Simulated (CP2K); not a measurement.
# C2H8Si (dimethylsilane) at B3LYP/def2-SVP

Aim: the energy change on altering one bond length of C2H8Si (dimethylsilane) at B3LYP/def2-SVP, from 2 runs. 

The calculation is run with CP2K 2026.2.

1 further run of the same task is left out (it didn't finish).

**Measured values to compare with.**

NIST CCCBDB quotes, for the gas: dipole moment 0.75 D.

The results are compared with them further down.

## Step 1: The system as given

C2H8Si has 11 atoms, charge 0, and is taken as a singlet. SMILES: `C[SiH2]C`. Geometry: relaxed at PBE0-D4/def2-TZVP.

Bond lengths: C1–Si2 1.872 Å, Si2–C3 1.872 Å, C1–H4 1.092 Å, C1–H5 1.093 Å, C1–H6 1.093 Å, Si2–H7 1.491 Å, Si2–H8 1.491 Å, C3–H9 1.093 Å, C3–H10 1.092 Å, C3–H11 1.093 Å. Some angles: C1–Si2–C3 111.5°, C1–Si2–H7 109.5°, C1–Si2–H8 109.5°, C3–Si2–H7 109.5°, C3–Si2–H8 109.5°, Si2–C1–H4 111.0°, Si2–C1–H5 110.9°, Si2–C1–H6 110.9°, Si2–C3–H9 110.9°, Si2–C3–H10 111.0°.

## Step 2: A single-point energy at B3LYP/def2-SVP

Input file gas.inp:

```
&GLOBAL
  PROJECT_NAME gas
  RUN_TYPE ENERGY
  PRINT_LEVEL MEDIUM
&END

&FORCE_EVAL
  METHOD QS
  &DFT
    BASIS_SET_FILE_NAME ./def2_svp.basis
    POTENTIAL_FILE_NAME POTENTIAL
    &QS
      METHOD GAPW
      EPS_DEFAULT 1.0E-10
    &END
    &MGRID
      CUTOFF 280
      REL_CUTOFF 50
      NGRIDS 4
    &END
    &POISSON
      PERIODIC NONE
      POISSON_SOLVER MULTIPOLE
    &END
    &SCF
      SCF_GUESS ATOMIC
      EPS_SCF 1.0E-07
      MAX_SCF 80
      ADDED_MOS 3
      &DIAGONALIZATION
        ALGORITHM STANDARD
      &END
      &MIXING
        METHOD DIRECT_P_MIXING
        ALPHA 0.4
      &END
    &END
    &XC
      &XC_FUNCTIONAL
        &HYB_GGA_XC_B3LYP
        &END
      &END
      &HF
        FRACTION 0.2
        &SCREENING
          EPS_SCHWARZ 1.0E-10
        &END
        &MEMORY
          MAX_MEMORY 1050
        &END
      &END
    &END
    &PRINT
      &MOMENTS
        PERIODIC F
        REFERENCE COM
        MAX_MOMENT 1
      &END
      &MO ON
        ENERGIES T
        OCCUPATION_NUMBERS T
        NDIGITS 6
        &EACH
          QS_SCF 0
        &END
        ADD_LAST NUMERIC
      &END
      &LOWDIN ON
      &END
      &HIRSHFELD OFF
      &END
    &END
  &END
  &SUBSYS
    &CELL
      ABC 11.1 10.2 10
      PERIODIC NONE
    &END
    &COORD
      C     -1.050200     0.967200    -0.661200
      Si    -0.309200    -0.653200    -0.087600
      C      1.346600    -0.392300     0.745700
      H     -2.015800     0.806900    -1.146100
      H     -0.391700     1.464600    -1.377800
      H     -1.204900     1.644900     0.182100
      H     -0.139900    -1.564200    -1.256100
      H     -1.245100    -1.319300     0.863300
      H      2.058200     0.075200     0.060400
      H      1.772600    -1.342000     1.077400
      H      1.244800     0.255200     1.620300
    &END
    &TOPOLOGY
      &CENTER_COORDINATES
      &END
    &END
    &KIND C
      BASIS_SET def2-SVP
      POTENTIAL ALL
      LEBEDEV_GRID 194
      RADIAL_GRID 100
    &END
    &KIND Si
      BASIS_SET def2-SVP
      POTENTIAL ALL
      LEBEDEV_GRID 194
      RADIAL_GRID 100
    &END
    &KIND H
      BASIS_SET def2-SVP
      POTENTIAL ALL
      LEBEDEV_GRID 194
      RADIAL_GRID 100
    &END
  &END
&END
```

Command:

```sh
OMP_NUM_THREADS=1 cp2k.psmp -i gas.inp > gas.out 2>&1
```

Output:

```text
CP2K| version string:                                       CP2K version 2026.2
[...]
 GLOBAL| Method name                                                        CP2K
[...]
 GLOBAL| Run type                                                         ENERGY
[...]
 DFT| Spin restricted Kohn-Sham (RKS) calculation                            RKS
 DFT| Multiplicity                                                             1
[...]
 DFT| Charge                                                                   0
[...]
 FUNCTIONAL| HYB_GGA_XC_B3LYP:
[...]
 QS| Method:                                                                GAPW
[...]
 QS| Density cutoff [a.u.]:                                                140.0
[...]
 QS| Relative density cutoff [a.u.]:                                        25.0
[...]
                             - Atoms:                                         11
[...]
                             - Spherical basis functions:                     86
[...]
 Number of electrons:                                                         34
[...]
     1 P_Mix/Diag. 0.40E+00    4.4     0.51353754      -370.6911061700 -3.71E+02
[...]
    14 DIIS/Diag.  0.34E-07    1.8     0.00000002      -370.4063591079  2.84E-13
  *** SCF run converged in    14 steps ***
[...]
  Overlap energy of the core charge distribution:               0.00000497276406
  Self energy of the core charge distribution:               -195.16969215378512
  Core Hamiltonian energy:                                   -172.28917027149978
  Hartree energy:                                              53.93703206982323
  Exchange-correlation energy:                                 -8.94659850668988
  Hartree-Fock Exchange energy:                                -6.71040730072009
[...]
                     Mulliken Population Analysis
 #  Atom  Element  Kind  Atomic population                           Net charge
       1     C        1          6.233648                             -0.233648
       2     Si       2         13.559804                              0.440196
       3     C        1          6.233611                             -0.233611
       4     H        3          0.955341                              0.044659
       5     H        3          0.959646                              0.040354
       6     H        3          0.959507                              0.040493
       7     H        3          1.111943                             -0.111943
       8     H        3          1.111904                             -0.111904
       9     H        3          0.959674                              0.040326
      10     H        3          0.955303                              0.044697
      11     H        3          0.959619                              0.040381
 # Total charge                             34.000000                 -0.000000
[...]
  Dipole moment [Debye]
    X=  0.3452109E+00 Y=  0.7129986E+00 Z=  0.9799949E-01  Total=      0.7982114
 ENERGY| Total FORCE_EVAL ( QS ) energy [hartree]           -370.406359107883077
[...]
```

Run time: 30 s. Hardware: 1 thread of Arm Neoverse V1, shared host; peak memory 0.69 GiB.

## Step 3: The distorted shape at the same level

Input file mol.inp:

```
&GLOBAL
  PROJECT_NAME mol
  RUN_TYPE ENERGY
  PRINT_LEVEL MEDIUM
&END GLOBAL

&FORCE_EVAL
  METHOD Quickstep
  &DFT
    BASIS_SET_FILE_NAME ./def2_svp.basis
    POTENTIAL_FILE_NAME POTENTIAL
    CHARGE 0
    MULTIPLICITY 1
    &QS
      METHOD GAPW
      EPS_DEFAULT 1.0E-10
    &END QS
    &MGRID
      CUTOFF 280
      REL_CUTOFF 50
      NGRIDS 4
    &END MGRID
    &POISSON
      PERIODIC NONE
      POISSON_SOLVER MULTIPOLE
    &END POISSON
    &SCF
      SCF_GUESS ATOMIC
      EPS_SCF 1.0E-07
      MAX_SCF 80
      ADDED_MOS 3
      &DIAGONALIZATION
        ALGORITHM STANDARD
      &END DIAGONALIZATION
      &MIXING
        METHOD DIRECT_P_MIXING
        ALPHA 0.4
      &END MIXING
    &END SCF
    &XC
      &XC_FUNCTIONAL
        &HYB_GGA_XC_B3LYP
        &END HYB_GGA_XC_B3LYP
      &END XC_FUNCTIONAL
      &HF
        FRACTION 0.2
        &SCREENING
          EPS_SCHWARZ 1.0E-10
          SCREEN_ON_INITIAL_P F
        &END SCREENING
        &INTERACTION_POTENTIAL
          POTENTIAL_TYPE COULOMB
        &END INTERACTION_POTENTIAL
        &MEMORY
          MAX_MEMORY 1050
        &END MEMORY
      &END HF
    &END XC
    &PRINT
      &MOMENTS
        PERIODIC F
        REFERENCE COM
        MAX_MOMENT 1
      &END MOMENTS
      &MO ON
        ENERGIES T
        OCCUPATION_NUMBERS T
        NDIGITS 6
        &EACH
          QS_SCF 0
        &END EACH
        ADD_LAST NUMERIC
      &END MO
      &LOWDIN ON
      &END LOWDIN
      &HIRSHFELD OFF
      &END HIRSHFELD
    &END PRINT
  &END DFT
  &SUBSYS
    &CELL
      ABC [angstrom] 11.1 10.8 10
      PERIODIC NONE
    &END CELL
    &COORD
      C     -0.926435     0.425019    -1.335867
      Si    -0.185435    -1.195381    -0.762267
      C      1.470365    -0.934481     0.071033
      H     -1.892035     0.264719    -1.820767
      H     -0.267935     0.922419    -2.052467
      H     -1.204900     1.644900     0.182100
      H     -0.016135    -2.106381    -1.930767
      H     -1.121335    -1.861481     0.188633
      H      2.181965    -0.466981    -0.614267
      H      1.896365    -1.884181     0.402733
      H      1.368565    -0.286981     0.945633
    &END COORD
    &TOPOLOGY
      &CENTER_COORDINATES
      &END CENTER_COORDINATES
    &END TOPOLOGY
    &KIND C
      BASIS_SET def2-SVP
      POTENTIAL ALL
      LEBEDEV_GRID 194
      RADIAL_GRID 100
    &END KIND
    &KIND Si
      BASIS_SET def2-SVP
      POTENTIAL ALL
      LEBEDEV_GRID 194
      RADIAL_GRID 100
    &END KIND
    &KIND H
      BASIS_SET def2-SVP
      POTENTIAL ALL
      LEBEDEV_GRID 194
      RADIAL_GRID 100
    &END KIND
  &END SUBSYS
&END FORCE_EVAL
```

Command:

```sh
OMP_NUM_THREADS=1 cp2k.psmp -i mol.inp -o mol.out
```

Output:

```text
CP2K| version string:                                       CP2K version 2026.2
[...]
 GLOBAL| Method name                                                        CP2K
[...]
 GLOBAL| Run type                                                         ENERGY
[...]
 DFT| Spin restricted Kohn-Sham (RKS) calculation                            RKS
 DFT| Multiplicity                                                             1
[...]
 DFT| Charge                                                                   0
[...]
 FUNCTIONAL| HYB_GGA_XC_B3LYP:
[...]
 QS| Method:                                                                GAPW
[...]
 QS| Density cutoff [a.u.]:                                                140.0
[...]
 QS| Relative density cutoff [a.u.]:                                        25.0
[...]
                             - Atoms:                                         11
[...]
                             - Spherical basis functions:                     86
[...]
 Number of electrons:                                                         34
[...]
     1 P_Mix/Diag. 0.40E+00    4.5     0.50310729      -370.4669157082 -3.70E+02
[...]
    17 DIIS/Diag.  0.11E-06    2.0     0.00000002      -370.2841308461  1.14E-13
  *** SCF run converged in    17 steps ***
[...]
  Overlap energy of the core charge distribution:               0.00000415794994
  Self energy of the core charge distribution:               -195.16969215378512
  Core Hamiltonian energy:                                   -172.63504946416103
  Hartree energy:                                              54.25725720067835
  Exchange-correlation energy:                                 -8.81555118739579
  Hartree-Fock Exchange energy:                                -6.67101132889870
[...]
                     Mulliken Population Analysis
 #  Atom  Element  Kind  Atomic population                           Net charge
       1     C        1          6.245611                             -0.245611
       2     Si       2         13.551567                              0.448433
       3     C        1          6.230676                             -0.230676
       4     H        3          0.933725                              0.066275
       5     H        3          0.937036                              0.062964
       6     H        3          1.028777                             -0.028777
       7     H        3          1.100097                             -0.100097
       8     H        3          1.104431                             -0.104431
       9     H        3          0.959445                              0.040555
      10     H        3          0.955969                              0.044031
      11     H        3          0.952666                              0.047334
 # Total charge                             34.000000                 -0.000000
[...]
  Dipole moment [Debye]
    X=  0.5654554E+00 Y= -0.4591849E-01 Z= -0.5536094E+00  Total=      0.7926738
 ENERGY| Total FORCE_EVAL ( QS ) energy [hartree]           -370.284130846121570
[...]
```

Wall time 38 s (1 thread of Arm Neoverse V1, shared host); peak memory 0.75 GiB.

## Step 4: Summary of results

Level: B3LYP/def2-SVP.

| quantity | value |
| --- | --- |
| first shape: total energy | -370.40636 Eh |
| first shape: dipole moment | 0.80 D |
| first shape: HOMO energy | -8.55 eV |
| first shape: LUMO energy | 1.34 eV |
| first shape: HOMO–LUMO gap | 9.89 eV |
| distorted shape: total energy | -370.28413 Eh |
| distorted shape: dipole moment | 0.79 D |
| distorted shape: HOMO energy | -7.78 eV |
| distorted shape: LUMO energy | -2.12 eV |
| distorted shape: HOMO–LUMO gap | 5.66 eV |
| energy change with the C1–H6 bond stretched from 1.093 to 1.967 Å | 3.326 eV |

What this shows: With the C1–H6 bond stretched from 1.093 to 1.967 Å the energy rises by 3.33 eV (77 kcal/mol). The first shape isn't relaxed at this level, so the change isn't measured from a minimum. A restricted reference can't describe the breaking bond well at this length. The measured dipole moment is 0.75 D (NIST CCCBDB); the computed value is 0.05 D (6 %) too high.
